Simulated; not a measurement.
# Si₂ (triplet): wave-function methods side by side at distance Si1–Si2 = 5.074 Å, 6-31G

Aim: climb from Hartree-Fock through coupled cluster and multireference methods for Si₂ (triplet) at one geometry and basis, and see what each rung misses.

Method: 6-31G, core rule «outside noble gas», up to 10 orbitals frozen; program: unnamed code, Gaussian basis.

Plan: UHF; CCSD(T) on ROHF; CCSD(T) on UHF; BCCD(T) on ROHF; CISD as a restricted active space (open shells left free, so some higher excitations enter); CCSDT(Q) on ROHF; CCSDT(Q) on UHF; CISDTQ; CASSCF and MRCISD+Q, 4 electrons in 4 orbitals; CASSCF and NEVPT2, 4 electrons in 4 orbitals; CASSCF and MRCISD+Q, 8 electrons in 8 orbitals; CASSCF and NEVPT2, 8 electrons in 8 orbitals; Full CI.

29 further runs of the same task are left out: 19 that didn't finish, 10 set aside as unsound or not needed. Runs told in other sessions of the task aren't counted.

## (1) What is computed

The geometry derives from a PBE0/def2-TZVP stationary point (not a proven minimum). One bond is set to the value named and the two fragments are kept rigid.

2 atoms, charge 0, spin multiplicity 3.

Atoms are counted from 1 here; the program's logs count them from 0.

No contacts short enough for the rule that draws bonds.

Geometry (Å):

```xyz
2
Si2
Si    0.0000    0.0000    0.0000
Si    0.0000    0.0000    5.0740
```

In the tables R marks a restricted open-shell determinant and U an unrestricted one; 'pair' is the active space of 4 electrons in 4 orbitals; 'valence' is the active space of 8 electrons in 8 orbitals; energies count from the table's Hartree-Fock row.

## (2) UHF

Contents of in.yaml:

```yaml
crystal:
  periodic: [false, false, false]
  atoms:
    - {symbol: Si, position_ang: [0.000000, 0.000000, 0.000000]}
    - {symbol: Si, position_ang: [0.000000, 0.000000, 5.074000]}
basis:
  gaussian: {orbitals: 6-31G}
magnetization: {spin_polarized: true, initial_magnetization: 2}
hamiltonian: {xc: hf}
output: {orbitals: {seedname: orbitals}}
```

Command:

```console
dft run in.yaml --threads 1 --pin off --events-out ev --progress --plain --max-ram 2393MiB
```

Standard output:

```text
Functional definition: HF
  name "HF"
  cite "Fock, Z. Phys. 61, 126 (1930) doi:10.1007/BF01340294"
  parent pbe
  exchange = exact_x
  correlation = 0
280 factors; integrals over basis functions are off by at most 2.6e-4 eV
mean field evaluation 1: about -15713.2954 eV, gradient 2.1e0 eV
mean field evaluation 2: about -15713.2956 eV, gradient 2.1e0 eV
mean field evaluation 4: about -15713.3849 eV, gradient 2.0e-1 eV
mean field evaluation 8: about -15713.3859 eV, gradient 1.7e-2 eV
mean field evaluation 16: about -15718.0184 eV, gradient 3.2e0 eV
mean field evaluation 32: about -15718.3198 eV, gradient 3.7e-3 eV
mean field evaluation 64: about -15718.3258 eV, gradient 6.5e-5 eV
mean field evaluation 96: about -15718.3142 eV, gradient 1.8e-2 eV
mean field evaluation 128: about -15718.3228 eV, gradient 5.9e-3 eV
mean field evaluation 160: about -15718.3156 eV, gradient 8.6e-3 eV
mean field evaluation 192: about -15718.3203 eV, gradient 1.1e-1 eV
mean field evaluation 224: about -15718.3209 eV, gradient 4.0e-2 eV
mean field evaluation 256: about -15718.3186 eV, gradient 6.3e-2 eV
mean field evaluation 288: about -15718.2758 eV, gradient 4.0e-2 eV
mean field evaluation 320: about -15715.2390 eV, gradient 1.0e0 eV
mean field evaluation 352: about -15717.5172 eV, gradient 5.2e0 eV
mean field evaluation 384: about -15716.3509 eV, gradient 4.1e-1 eV
mean field -15718.32582089 eV, -577.6378196538 hartree, gradient 2.9e-6 eV, S^2 2.999896; 10 other end points of the search recorded, 0 dependent functions left out
reference -15718.32582089 eV, -577.6378196538 hartree; 15, 13 occupied and 11, 13 virtual orbitals, 280 factors
Total energy: -15718.32582089 eV, -577.6378196538 hartree
```

Run time: 1.3 s. Hardware: 1 thread of Arm Neoverse V1, shared host.

From the report: ⟨S²⟩ of the determinant 3.000 (pure triplet: 2.00). The determinant of HF (⟨S²⟩ 3.00) is far from a pure spin state, so its energy mixes those of several spin states; that is harmless only where they are near-degenerate.

## (3) CCSD(T) on ROHF

Contents of in.yaml:

```yaml
crystal:
  periodic: [false, false, false]
  atoms:
    - {symbol: Si, position_ang: [0.000000, 0.000000, 0.000000]}
    - {symbol: Si, position_ang: [0.000000, 0.000000, 5.074000]}
basis:
  gaussian: {orbitals: 6-31G}
magnetization: {spin_polarized: false, initial_magnetization: 2}
correlation: {method: ccsd_t, electrons: outside_noble_gas}
```

Launched as before.

Standard output (excerpt; [...] marks lines left out):

```text
Functional definition: HF
  name "HF"
  cite "Fock, Z. Phys. 61, 126 (1930) doi:10.1007/BF01340294"
  parent pbe
[...]
280 factors; integrals over basis functions are off by at most 2.6e-4 eV
[...]
mean field -15717.30361058 eV, -577.6002541177 hartree, gradient 2.2e-8 eV, S^2 2.000000; 39 other end points of the search recorded, 0 dependent functions left out
[...]
determinant -15717.30361058 eV, -577.6002541177 hartree, with singles and doubles -15719.06080289 eV, -577.6648297439 hartree
determinant -15717.25737207 eV, -577.5985548838 hartree, with singles and doubles -15719.02509776 eV, -577.6635176046 hartree
determinant -15717.24282832 eV, -577.5980204108 hartree, with singles and doubles -15719.00313747 eV, -577.6627105789 hartree
determinant -15717.20698671 eV, -577.5967032560 hartree, with singles and doubles -15718.97400291 eV, -577.6616399036 hartree
[...]
determinant -15714.84087907 eV, -577.5097504040 hartree, with singles and doubles -15719.92069992 eV, -577.6964303770 hartree
determinant -15714.82922717 eV, -577.5093222048 hartree, with singles and doubles -15719.90883031 eV, -577.6959941771 hartree
unrestricted determinant -15718.32582089 eV, -577.6378196538 hartree, S^2 2.9999
10 core orbitals not correlated: weight in the atoms' cores, before any rotation towards them, 1.000 or more for the frozen orbitals, at most 0.000 for the correlated occupied ones
reference -15715.14942236 eV, -577.5210891608 hartree; 5, 3 occupied and 11, 13 virtual orbitals, 280 factors
second order -3.09258289 eV of doubles, -0.00122044 eV of singles
cycle   1  -4.90267134 eV  change    5.0e-7 eV  update   2.1e-6
[...]
cycle   8  -4.90267396 eV  change   -5.6e-7 eV  update   6.2e-7
perturbative correction -0.55918778 eV, -0.0205497717 hartree
WARN: the results are in doubt because among natural orbitals the method converges to other amplitudes
Total energy: -15720.61128410 eV, -577.7218088775 hartree
In doubt: among natural orbitals the method converges to other amplitudes
```

It took 10 s on 1 thread of Arm Neoverse V1, shared host.

From the report: correlation -5.4619 eV; T1 0.355; largest double amplitude 1.45. Mind the lines of doubt at the end of the log.

## (4) CCSD(T) on UHF

in.yaml: that of step 3 with these lines changed.

```diff
@@ -7,3 +7,3 @@
   gaussian: {orbitals: 6-31G}
-magnetization: {spin_polarized: false, initial_magnetization: 2}
+magnetization: {spin_polarized: true, initial_magnetization: 2}
 correlation: {method: ccsd_t, electrons: outside_noble_gas}
```

Launched as before.

Standard output (excerpt; [...] marks lines left out):

```text
Functional definition: HF
  name "HF"
  cite "Fock, Z. Phys. 61, 126 (1930) doi:10.1007/BF01340294"
  parent pbe
[...]
280 factors; integrals over basis functions are off by at most 2.6e-4 eV
[...]
mean field -15718.32582089 eV, -577.6378196538 hartree, gradient 3.5e-10 eV, S^2 2.999896; 51 other end points of the search recorded, 0 dependent functions left out
determinant -15718.32582089 eV, -577.6378196538 hartree, with singles and doubles -15720.03794557 eV, -577.7007390751 hartree
determinant -15718.31967969 eV, -577.6375939689 hartree, with singles and doubles -15720.04073905 eV, -577.7008417339 hartree
determinant -15718.31960010 eV, -577.6375910441 hartree, with singles and doubles -15720.06206999 eV, -577.7016256315 hartree
determinant -15718.31866431 eV, -577.6375566542 hartree, with singles and doubles -15720.06164474 eV, -577.7016100036 hartree
[...]
determinant -15718.28222792 eV, -577.6362176416 hartree, with singles and doubles -15720.02158235 eV, -577.7001377381 hartree
determinant -15718.27828427 eV, -577.6360727154 hartree, with singles and doubles -15720.01166367 eV, -577.6997732333 hartree
determinant -15718.27578972 eV, -577.6359810422 hartree, with singles and doubles -15720.01496297 eV, -577.6998944803 hartree
10 core orbitals not correlated: weight in the atoms' cores, before any rotation towards them, 1.000 or more for the frozen orbitals, at most 0.000 for the correlated occupied ones
reference -15718.32582089 eV, -577.6378196538 hartree; 5, 3 occupied and 11, 13 virtual orbitals, 280 factors
second order -0.83128087 eV of doubles, -0.00000000 eV of singles
cycle   1  -1.72649177 eV  change    2.6e-6 eV  update   6.3e-6
[...]
cycle   7  -1.72645179 eV  change    5.2e-6 eV  update   1.0e-6
perturbative correction -0.08553439 eV, -0.0031433307 hartree
WARN: these amplitudes may be one of several solutions (largest doubles amplitude 0.58, level shift 0.00 eV)
Total energy: -15720.13780706 eV, -577.7044089174 hartree
```

It took 8 s on 1 thread of Arm Neoverse V1, shared host.

From the report: ⟨S²⟩ of the determinant 3.000 (pure triplet: 2.00); correlation -1.8120 eV; T1 0.005; largest double amplitude 0.58. The determinant of CCSD(T) (⟨S²⟩ 3.00) is far from a pure spin state, so its energy mixes those of several spin states; high orders of coupled cluster remove much of that, low ones don't. The report flags that the cluster equations may have other roots.

## (5) BCCD(T) on ROHF

Contents of in.yaml:

```yaml
crystal:
  periodic: [false, false, false]
  atoms:
    - {symbol: Si, position_ang: [0.000000, 0.000000, 0.000000]}
    - {symbol: Si, position_ang: [0.000000, 0.000000, 5.074000]}
basis:
  gaussian: {orbitals: 6-31G}
magnetization: {spin_polarized: false, initial_magnetization: 2}
correlation: {method: bccd_t, electrons: outside_noble_gas}
```

Launched as before.

Standard output (excerpt; [...] marks lines left out):

```text
Functional definition: HF
  name "HF"
  cite "Fock, Z. Phys. 61, 126 (1930) doi:10.1007/BF01340294"
  parent pbe
[...]
280 factors; integrals over basis functions are off by at most 2.6e-4 eV
[...]
mean field -15717.30361058 eV, -577.6002541177 hartree, gradient 2.2e-8 eV, S^2 2.000000; 39 other end points of the search recorded, 0 dependent functions left out
[...]
determinant -15717.30361058 eV, -577.6002541177 hartree, with singles and doubles -15719.06080289 eV, -577.6648297439 hartree
determinant -15717.25737207 eV, -577.5985548838 hartree, with singles and doubles -15719.02509776 eV, -577.6635176046 hartree
determinant -15717.24282832 eV, -577.5980204108 hartree, with singles and doubles -15719.00313747 eV, -577.6627105789 hartree
determinant -15717.20698671 eV, -577.5967032560 hartree, with singles and doubles -15718.97400291 eV, -577.6616399036 hartree
[...]
determinant -15714.84087907 eV, -577.5097504040 hartree, with singles and doubles -15719.92069992 eV, -577.6964303770 hartree
determinant -15714.82922717 eV, -577.5093222048 hartree, with singles and doubles -15719.90883031 eV, -577.6959941771 hartree
unrestricted determinant -15718.32582089 eV, -577.6378196538 hartree, S^2 2.9999
10 core orbitals not correlated: weight in the atoms' cores, before any rotation towards them, 1.000 or more for the frozen orbitals, at most 0.000 for the correlated occupied ones
reference -15715.14942236 eV, -577.5210891608 hartree; 5, 3 occupied and 11, 13 virtual orbitals, 280 factors
second order -3.09258289 eV of doubles, -0.00122044 eV of singles
cycle   1  -6.13579272 eV  change    -1.2e0 eV  update   1.4e-1
[...]
cycle  35  -4.90267694 eV  change   -7.9e-6 eV  update   2.1e-6
perturbative correction -0.08562150 eV, -0.0031465321 hartree
WARN: these amplitudes may be one of several solutions (largest doubles amplitude 0.59, level shift 6.57 eV)
Total energy: -15720.13772080 eV, -577.7044057473 hartree
```

It took 11 s on 1 thread of Arm Neoverse V1, shared host.

From the report: correlation -4.9883 eV; largest double amplitude 0.59. The report flags that the cluster equations may have other roots.

## (6) CISD as a restricted active space (open shells left free, so some higher excitations enter)

in.yaml: that of step 5 with these lines changed.

```diff
@@ -8,2 +8,2 @@
 magnetization: {spin_polarized: false, initial_magnetization: 2}
-correlation: {method: bccd_t, electrons: outside_noble_gas}
+correlation: {active_space: {ras: {orbitals: [3, 2, 11], electrons: 8, max_holes: 2, max_particles: 2}, fixed_orbitals: true}}
```

Launched as before.

Standard output (excerpt; [...] marks lines left out):

```text
Functional definition: HF
  name "HF"
  cite "Fock, Z. Phys. 61, 126 (1930) doi:10.1007/BF01340294"
  parent pbe
[...]
280 factors; integrals over basis functions are off by at most 2.6e-4 eV
[...]
mean field -15717.30361058 eV, -577.6002541177 hartree, gradient 4.5e-6 eV, S^2 2.000000; 27 other end points of the search recorded, 0 dependent functions left out
reference -15717.30361058 eV, -577.6002541177 hartree; 15, 13 occupied and 11, 13 virtual orbitals, 280 factors
state -15719.10962251 eV, -577.6666238319 hartree
Total energy: -15719.10962251 eV, -577.6666238319 hartree
```

Wall time 1.9 s (1 thread of Arm Neoverse V1, shared host).

From the report: 2,478 determinants.

## (7) CCSDT(Q) on ROHF

in.yaml: that of step 6 with these lines changed.

```diff
@@ -8,2 +8,2 @@
 magnetization: {spin_polarized: false, initial_magnetization: 2}
-correlation: {active_space: {ras: {orbitals: [3, 2, 11], electrons: 8, max_holes: 2, max_particles: 2}, fixed_orbitals: true}}
+correlation: {method: ccsdt_q, electrons: outside_noble_gas}
```

Launched as before.

Standard output:

```text
Functional definition: HF
  name "HF"
  cite "Fock, Z. Phys. 61, 126 (1930) doi:10.1007/BF01340294"
  parent pbe
  exchange = exact_x
  correlation = 0
480 factors; integrals over basis functions are off by at most 4.7e-8 eV
mean field evaluation 1: about -15713.3088 eV, gradient 2.3e0 eV
mean field evaluation 2: about -15713.3085 eV, gradient 2.3e0 eV
mean field evaluation 4: about -15713.3828 eV, gradient 2.1e-1 eV
mean field evaluation 8: about -15713.3834 eV, gradient 8.3e-3 eV
mean field evaluation 16: about -15714.0637 eV, gradient 1.2e1 eV
mean field evaluation 32: about -15713.3834 eV, gradient 3.9e-4 eV
mean field evaluation 64: about -15717.2728 eV, gradient 1.8e-1 eV
mean field evaluation 96: about -15715.1024 eV, gradient 1.5e-1 eV
mean field evaluation 128: about -15715.1048 eV, gradient 1.9e-6 eV
mean field evaluation 160: about -15715.8661 eV, gradient 5.4e-2 eV
mean field evaluation 192: about -15717.3020 eV, gradient 2.0e-1 eV
mean field evaluation 224: about -15717.2574 eV, gradient 4.0e-6 eV
mean field evaluation 256: about -15717.2545 eV, gradient 8.8e-2 eV
mean field evaluation 288: about -15714.7632 eV, gradient 9.9e-2 eV
mean field evaluation 320: about -15717.2574 eV, gradient 2.3e-3 eV
mean field evaluation 352: about -15717.1972 eV, gradient 9.1e-4 eV
mean field evaluation 384: about -15717.2574 eV, gradient 1.3e-3 eV
mean field evaluation 416: about -15715.8662 eV, gradient 1.4e-2 eV
mean field evaluation 448: about -15715.1050 eV, gradient 3.2e-1 eV
mean field evaluation 480: about -15714.8218 eV, gradient 4.1e-3 eV
mean field evaluation 512: about -15714.8302 eV, gradient 3.0e-1 eV
mean field evaluation 544: about -15714.4961 eV, gradient 1.4e-3 eV
mean field evaluation 576: about -15714.3566 eV, gradient 1.8e-2 eV
mean field evaluation 608: about -15715.1083 eV, gradient 5.2e-2 eV
mean field evaluation 640: about -15715.1005 eV, gradient 9.5e-4 eV
mean field evaluation 672: about -15714.4961 eV, gradient 1.6e-2 eV
mean field evaluation 704: about -15714.3771 eV, gradient 1.3e-1 eV
mean field evaluation 736: about -15714.8409 eV, gradient 7.2e-4 eV
mean field evaluation 768: about -15714.8412 eV, gradient 1.1e-1 eV
mean field evaluation 800: about -15714.8925 eV, gradient 5.1e-4 eV
mean field evaluation 832: about -15715.1077 eV, gradient 5.2e-2 eV
mean field evaluation 864: about -15714.3749 eV, gradient 2.6e-4 eV
mean field evaluation 896: about -15714.1826 eV, gradient 3.5e-2 eV
mean field evaluation 928: about -15715.8662 eV, gradient 1.3e-3 eV
mean field evaluation 960: about -15715.1019 eV, gradient 3.6e-1 eV
mean field evaluation 992: about -15714.7094 eV, gradient 6.8e-3 eV
mean field evaluation 1024: about -15714.8926 eV, gradient 4.5e-1 eV
mean field evaluation 1056: about -15714.3566 eV, gradient 2.4e-4 eV
mean field evaluation 1088: about -15717.2307 eV, gradient 2.4e0 eV
mean field evaluation 1120: about -15717.2428 eV, gradient 5.6e-2 eV
mean field evaluation 1152: about -15717.1972 eV, gradient 8.9e-4 eV
mean field evaluation 1184: about -15717.2574 eV, gradient 3.7e-2 eV
mean field evaluation 1216: about -15717.1771 eV, gradient 1.3e0 eV
mean field evaluation 1248: about -15715.8730 eV, gradient 1.7e-6 eV
mean field evaluation 1280: about -15714.1826 eV, gradient 3.0e-4 eV
mean field -15717.30364288 eV, -577.6002553048 hartree, gradient 3.0e-8 eV, S^2 2.000000; 40 other end points of the search recorded, 0 dependent functions left out
[... 10 lines left out ...]
determinant -15717.30364288 eV, -577.6002553048 hartree, with singles and doubles -15719.06081206 eV, -577.6648300812 hartree
determinant -15717.25739631 eV, -577.5985557749 hartree, with singles and doubles -15719.02512804 eV, -577.6635187174 hartree
determinant -15717.24285706 eV, -577.5980214669 hartree, with singles and doubles -15719.00318347 eV, -577.6627122695 hartree
determinant -15717.20700672 eV, -577.5967039915 hartree, with singles and doubles -15718.97410553 eV, -577.6616436749 hartree
determinant -15717.19719150 eV, -577.5963432888 hartree, with singles and doubles -15718.97094657 eV, -577.6615275852 hartree
determinant -15715.87304926 eV, -577.5476819590 hartree, with singles and doubles -15719.18331895 eV, -577.6693321264 hartree
determinant -15715.86616339 eV, -577.5474289081 hartree, with singles and doubles -15719.17565238 eV, -577.6690503850 hartree
determinant -15715.14943304 eV, -577.5210895532 hartree, with singles and doubles -15718.90773504 eV, -577.6592046045 hartree
determinant -15715.10480002 eV, -577.5194493201 hartree, with singles and doubles -15718.85838459 eV, -577.6573910088 hartree
determinant -15715.10045909 eV, -577.5192897938 hartree, with singles and doubles -15718.85692646 eV, -577.6573374236 hartree
determinant -15715.09349759 eV, -577.5190339634 hartree, with singles and doubles -15718.32080178 eV, -577.6376352048 hartree
determinant -15714.89249787 eV, -577.5116473598 hartree, with singles and doubles -15718.11710675 eV, -577.6301495507 hartree
determinant -15714.84091309 eV, -577.5097516543 hartree, with singles and doubles -15718.74148801 eV, -577.6530951386 hartree
determinant -15714.82923392 eV, -577.5093224529 hartree, with singles and doubles -15718.73831151 eV, -577.6529784047 hartree
determinant -15714.82180989 eV, -577.5090496245 hartree, with singles and doubles -15718.08046389 eV, -577.6288029502 hartree
determinant -15714.76332289 eV, -577.5069002669 hartree, with singles and doubles -15718.02044938 eV, -577.6265974578 hartree
determinant -15714.70936548 eV, -577.5049173687 hartree, with singles and doubles -15717.99651088 eV, -577.6257177341 hartree
determinant -15714.49613192 eV, -577.4970811799 hartree, with singles and doubles -15717.96912676 eV, -577.6247113863 hartree
determinant -15714.40962552 eV, -577.4939021286 hartree, with singles and doubles -15718.51868918 eV, -577.6449074329 hartree
determinant -15714.37488566 eV, -577.4926254622 hartree, with singles and doubles -15717.88283486 eV, -577.6215402174 hartree
determinant -15714.35660639 eV, -577.4919537115 hartree, with singles and doubles -15717.87162307 eV, -577.6211281919 hartree
determinant -15714.23446432 eV, -577.4874650729 hartree, with singles and doubles -15717.81339616 eV, -577.6189883924 hartree
determinant -15714.18259096 eV, -577.4855587624 hartree, with singles and doubles -15717.75502605 eV, -577.6168433302 hartree
determinant -15714.13593795 eV, -577.4838442956 hartree, with singles and doubles -15717.72583018 eV, -577.6157704021 hartree
determinant -15713.38341556 eV, -577.4561896079 hartree, with singles and doubles -15718.37862624 eV, -577.6397602145 hartree
determinant -15717.30364288 eV, -577.6002553048 hartree, with singles and doubles -15719.06505129 eV, -577.6649858698 hartree
determinant -15717.25739631 eV, -577.5985557749 hartree, with no singles and doubles
determinant -15717.24285706 eV, -577.5980214669 hartree, with no singles and doubles
determinant -15717.20700672 eV, -577.5967039915 hartree, with no singles and doubles
determinant -15717.19719150 eV, -577.5963432888 hartree, with no singles and doubles
determinant -15715.87304926 eV, -577.5476819590 hartree, with singles and doubles -15719.93737648 eV, -577.6970432292 hartree
determinant -15715.86616339 eV, -577.5474289081 hartree, with singles and doubles -15718.88516656 eV, -577.6583752279 hartree
determinant -15715.14943304 eV, -577.5210895532 hartree, with singles and doubles -15720.05213104 eV, -577.7012603815 hartree
determinant -15715.10480002 eV, -577.5194493201 hartree, with no singles and doubles
determinant -15715.10045909 eV, -577.5192897938 hartree, with singles and doubles -15718.88446834 eV, -577.6583495691 hartree
determinant -15714.84091309 eV, -577.5097516543 hartree, with singles and doubles -15719.92070027 eV, -577.6964303899 hartree
determinant -15714.82923392 eV, -577.5093224529 hartree, with singles and doubles -15719.90882652 eV, -577.6959940379 hartree
unrestricted determinant -15718.32585188 eV, -577.6378207928 hartree, S^2 2.9999
10 core orbitals not correlated: weight in the atoms' cores, before any rotation towards them, 1.000 or more for the frozen orbitals, at most 0.000 for the correlated occupied ones
[... 1 line left out ...]
second order -3.09264596 eV of doubles, -0.00122030 eV of singles
[... 299 lines left out ...]
the amplitudes didn't converge, or were refused; trying again from first-order amplitudes
[... 299 lines left out ...]
Error: not converged in 300 cycles: update norm 1.163e-2, energy change 1.836e-2 eV, smallest ratio of the change in the update to the step in singles and doubles: 5.0e-3
```

Run time: 33 s. Hardware: 1 thread of Arm Neoverse V1, shared host.

The run did not converge; it gives no energy for the table.

[end of part 1 of 2]
